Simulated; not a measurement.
InSb:
```yaml
crystal:
  lattice:
    - [0.00000, 3.22497, 3.22497]
    - [3.22497, 0.00000, 3.22497]
    - [3.22497, 3.22497, 0.00000]
  atoms:
    - { symbol: In, position: [0.00000, 0.00000, 0.00000] }
    - { symbol: Sb, position: [0.75000, 0.75000, 0.75000] }
```

Relaxed with LDA.

Decompose the optical modes at the zone centre into irreducible representations, and say which are infrared and Raman allowed.

Point group -43m: Γ_opt = T2. Infrared: T2. Raman: T2.

Assign frequencies (DFPT, DFT-LDA with PAW potentials).

T2 178 cm⁻¹.

Space group F-43m (zinc blende). Symmetry was held in the LDA relaxation. The measured gap is 0.26 eV (E0, Γ; static lattice; as given in arXiv:2302.06325), which this level misses. As this level gives no gap, phonon frequencies hold no LO–TO term and depend on the k-mesh and smearing (Fermi–Dirac, 0.1 eV here). Scalar-relativistic: spin–orbit coupling is off unless named, which matters more the heavier the elements.

Potentials: the earlier of the program's two PAW sets. The files were generated under PBE; for other functionals the program regenerates the frozen cores, and for LDA and PBEsol the local potential too.
